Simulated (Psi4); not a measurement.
# C3H3 (propargyl radical): UHF/def2-SV(P) (sweep point 1)

Aim: the vertical electron affinity of C3H3 (propargyl radical) at UHF/def2-SV(P) (sweep point 1), from 2 runs. Input form: a Python script.

Program for the calculation: Psi4 1.11.

**Experimental background.**

Propargyl radical, C₃H₃: measured properties of the free and matrix-isolated molecule

Propargyl, H₂C–C≡CH, is a planar, resonance-stabilized radical whose unpaired electron is shared between the CH₂ carbon and the terminal acetylenic carbon. Its nearly linear carbon chain makes it a near-prolate top with one large and two small, nearly equal rotational constants.

For the gas-phase ground vibrational state, a combined fit to laboratory and interstellar rotational lines gives B = 9523.6746 ± 0.0041 MHz and C = 9206.8776 ± 0.0041 MHz (3σ) [1]. Earlier high-resolution infrared work gave A = 9.60847 ± 0.00018 cm⁻¹ and (B+C)/2 = 0.312386 ± 0.000012 cm⁻¹ (1σ), as quoted in [2]; the latter agrees with the rotational fit within its uncertainty.

The rotational fit also shows hyperfine coupling at both ends of the chain. The Fermi contact constants are −54.20 ± 0.12 MHz for the two equivalent methylenic hydrogens and −36.322 ± 0.025 MHz for the acetylenic one [1]. The dipolar components are T_aa = 17.400 ± 0.026 and T_bb = −17.220 ± 0.038 MHz for the acetylenic hydrogen, and T_aa = −14.122 ± 0.020 MHz for the methylenic ones (all 3σ) [1].

The dipole moment is small: Stark spectra in superfluid helium droplets, fitted with a rotational temperature of 0.37 K, give −0.150 ± 0.005 D, the magnitude being measured and the sign taken from ab initio calculation [2]. The equal magnitude adopted from earlier work in [1] appears to be the same determination.

The acetylenic C–H stretch has its band origin at 3322.292 ± 0.010 cm⁻¹ in the gas phase, quoted from earlier work, and at 3322.15 ± 0.01 cm⁻¹ in helium droplets [2]. In an argon matrix at 4 K, a band at 3309 cm⁻¹ is assigned to propargyl formed by pyrolysis of 2-cyclopentenone [4]; its lower position is probably a matrix shift. Earlier rare-gas matrix work also identified bands at 484 and 686 cm⁻¹ [2]. A harmonic calculation should place the C–H stretch roughly 130 cm⁻¹ above the observed fundamental.

The adiabatic ionization energy is 8.70 eV, from a strong band in the mass-selected threshold photoelectron spectrum of pyrolysis products, assigned with the help of a Franck–Condon simulation [3].

Sources

[1] "Detection of the propargyl radical at lambda 3 mm" (2021, arXiv:2112.05370)
[2] "Free Radicals in Superfluid Liquid Helium Nanodroplets: A Pyrolysis Source for the Production of Propargyl Radical" (2006, arXiv:physics/0608086)
[3] "Decomposition of Picolyl Radicals at High Temperature: A Mass Selective Threshold Photoelectron Spectroscopy Study" (2019, doi:10.1002/chem.201903937)
[4] "Thermal Decomposition of 2-Cyclopentenone" (2024, doi:10.1021/acs.jpca.4c05532)

The runs below aren't set against these values.

## (1) The molecule

The species is C3H3 (6 atoms), meant as a doublet with charge 0. SMILES: `[CH]=C=C`. The coordinates come from a PBE0-D4/def2-TZVP relaxation.

Bond lengths: C1–C2 1.221 Å, C2–C3 1.363 Å, C1–H4 1.064 Å, C3–H5 1.083 Å, C3–H6 1.083 Å. Angles: C1–C2–C3 180.0°, C2–C1–H4 180.0°, C2–C3–H5 120.7°, C2–C3–H6 120.7°, H5–C3–H6 118.5°.

## (2) The energy at UHF/def2-SV(P) (sweep point 1)

Contents of c3h3.py:

```python
import psi4

psi4.set_memory('1600 MB')
psi4.set_num_threads(1)
psi4.core.set_output_file('psi4.out', False)

molecule = psi4.geometry("""
0 2
C     -2.45167398    -0.70307260    -1.24848536
C     -0.45982706    -0.13190288    -0.23438273
C      1.76439949     0.50610645     0.89826242
H     -4.18770868    -1.20131779    -2.13174335
H      3.52443371     0.44291401    -0.14322234
H      1.81037652     1.08725393     2.85955247
units au
symmetry c1
""")

options = {'basis': 'def2-SV(P)', 'reference': 'uhf', 'puream': True, 'scf_type': 'pk', 'maxiter': 100}
psi4.set_options(options)

e, wfn = psi4.energy("scf", return_wfn=True)
print(f'scf energy: {e:.10f} Eh')
for k, v in sorted(psi4.core.scalar_variables().items()):
    print(f'{k:45s} {v:18.10f}')
```

Launch:

```console
$ python c3h3.py
```

psi4.out:

```text
[...]
  Running in c1 symmetry.
[...]
  Nuclear repulsion =   53.510885506532446
[...]
  Multiplicity = 2
[...]
  Nalpha       = 11
  Nbeta        = 10
[...]
    Number of basis functions: 48
[...]
   @UHF iter   1:  -115.08885684061806   -8.69751e-01   5.48137e-03 DIIS/ADIIS
[...]
   @UHF iter  14:  -115.15675996009908   -1.51527e-08   3.68387e-07 DIIS
[...]
   @S^2 Observed:                9.666840181E-01
[...]
    Orbital Energies [Eh]
    ---------------------
    Alpha Occupied:
       1A    -11.259446     2A    -11.247759     3A    -11.231008
       4A     -1.058651     5A     -0.965893     6A     -0.727909
       7A     -0.652597     8A     -0.616161     9A     -0.492182
      10A     -0.405594    11A     -0.357494
    Alpha Virtual:
      12A      0.192013    13A      0.205295    14A      0.208896
      15A      0.259439    16A      0.280604    17A      0.365983
      18A      0.451069    19A      0.476840    20A      0.643763
      21A      0.646713    22A      0.668684    23A      0.711516
      24A      0.847914    25A      0.853537    26A      0.893806
[...]
  @UHF Final Energy:  -115.15675996009908
   => Energetics <=
    Nuclear Repulsion Energy =             53.5108855065324462
    One-Electron Energy =                -259.8722463658687616
    Two-Electron Energy =                  91.2046008992372350
    Total Energy =                       -115.1567599600990803
  UHF NO Occupations:
  HONO-2 :    9  A 1.9632795
  HONO-1 :   10  A 1.9344240
[...]
 Multipole Moments:
 ------------------------------------------------------------------------------------
     Multipole            Electronic (a.u.)      Nuclear  (a.u.)        Total (a.u.)
 ------------------------------------------------------------------------------------
 L = 1.  Multiply by 2.5417464519 to convert [e a0] to [Debye]
 Dipole X            :         -1.0195044            1.0499453            0.0304410
 Dipole Y            :         -0.2923470            0.3010061            0.0086592
 Dipole Z            :         -0.5194046            0.5350826            0.0156780
 Magnitude           :                                                    0.0353190
[...]
```

On the terminal:

```text
scf energy: -115.1567599601 Eh
CURRENT ENERGY                                   -115.1567599601
CURRENT REFERENCE ENERGY                         -115.1567599601
DD SOLVATION ENERGY                                 0.0000000000
HF KINETIC ENERGY                                 114.7552261087
HF POTENTIAL ENERGY                              -229.9119860688
HF TOTAL ENERGY                                  -115.1567599601
HF VIRIAL RATIO                                     2.0034990463
NUCLEAR REPULSION ENERGY                           53.5108855065
ONE-ELECTRON ENERGY                              -259.8722463659
PCM POLARIZATION ENERGY                             0.0000000000
PE ENERGY                                           0.0000000000
SCF ITERATION ENERGY                             -115.1567599601
SCF ITERATIONS                                     14.0000000000
SCF TOTAL ENERGY                                 -115.1567599601
TWO-ELECTRON ENERGY                                91.2046008992
```

Run time: 2.7 s. Hardware: 1 thread of Intel Xeon at 2.70GHz, shared host; peak memory 0.19 GiB.

## (3) The singlet anion, same level

Contents of c3h3.py:

```python
import psi4

psi4.set_memory(1600000000)
psi4.set_num_threads(1)
psi4.set_output_file('output.dat', False)

m = psi4.geometry("""
-1 1
C     -2.45167398    -0.70307260    -1.24848536
C     -0.45982706    -0.13190288    -0.23438273
C      1.76439949     0.50610645     0.89826242
H     -4.18770868    -1.20131779    -2.13174335
H      3.52443371     0.44291401    -0.14322234
H      1.81037652     1.08725393     2.85955247
units bohr
symmetry c1
""")

options = {'basis': 'def2-SV(P)', 'reference': 'rhf', 'puream': True, 'scf_type': 'pk'}
psi4.set_options(options)

e_tot = psi4.energy("hf")
print('E =', round(e_tot, 9))
```

Launch:

```console
$ python c3h3.py
```

output.dat:

```text
[...]
  Running in c1 symmetry.
[...]
  Nuclear repulsion =   53.510885506532446
[...]
  Multiplicity = 1
[...]
  Nalpha       = 11
  Nbeta        = 11
[...]
    Number of basis functions: 48
[...]
   @RHF iter   1:  -114.97260160026802   -7.53496e-01   9.44233e-03 DIIS/ADIIS
[...]
   @RHF iter   9:  -115.11053070568286   -8.05546e-08   8.10320e-07 DIIS
[...]
    Orbital Energies [Eh]
    ---------------------
    Doubly Occupied:
       1A    -11.004933     2A    -10.954948     3A    -10.938380
       4A     -0.782353     5A     -0.658988     6A     -0.467432
       7A     -0.373564     8A     -0.336819     9A     -0.204654
      10A     -0.137623    11A     -0.008957
[...]
  @RHF Final Energy:  -115.11053070568286
   => Energetics <=
    Nuclear Repulsion Energy =             53.5108855065324462
    One-Electron Energy =                -265.5055318912681059
    Two-Electron Energy =                  96.8841156790527975
    Total Energy =                       -115.1105307056828622
[...]
 Multipole Moments:
 ------------------------------------------------------------------------------------
     Multipole            Electronic (a.u.)      Nuclear  (a.u.)        Total (a.u.)
 ------------------------------------------------------------------------------------
 L = 1.  Multiply by 2.5417464519 to convert [e a0] to [Debye]
 Dipole X            :         -1.4194824            1.0499453           -0.3695370
 Dipole Y            :         -0.4072092            0.3010061           -0.1062031
 Dipole Z            :         -0.7230905            0.5350826           -0.1880079
 Magnitude           :                                                    0.4279996
[...]
```

Standard output:

```text
E = -115.110530706
```

Run time: 3.6 s. Hardware: 1 thread of Intel Xeon at 2.70GHz, shared host; peak memory 0.19 GiB.

## (4) What came out

At UHF/def2-SV(P) (sweep point 1):

| quantity | value |
| --- | --- |
| doublet C3H3: total energy | -115.15676 Eh |
| doublet C3H3: dipole moment | 0.09 D |
| doublet C3H3: HOMO energy (highest over α and β) | -9.73 eV |
| doublet C3H3: LUMO energy (lowest over α and β) | 2.56 eV |
| doublet C3H3: ⟨S²⟩ | 0.967 |
| singlet anion: total energy | -115.11053 Eh |
| singlet anion: HOMO energy | -0.24 eV |
| singlet anion: LUMO energy | 10.61 eV |
| singlet anion: HOMO–LUMO gap (to an unbound level, set by the basis) | 10.85 eV |
| vertical electron affinity (to the singlet anion) | -1.258 eV |

The anion lies 1.26 eV (29 kcal/mol) above the neutral: the electron isn't bound at this level, and such a value depends on the basis. Without diffuse functions anions come out too high. Hartree–Fock misses the correlation that binds many anions. ⟨S²⟩ (doublet C3H3) is 0.97 where a pure doublet has 0.75: the reference is spin-contaminated.
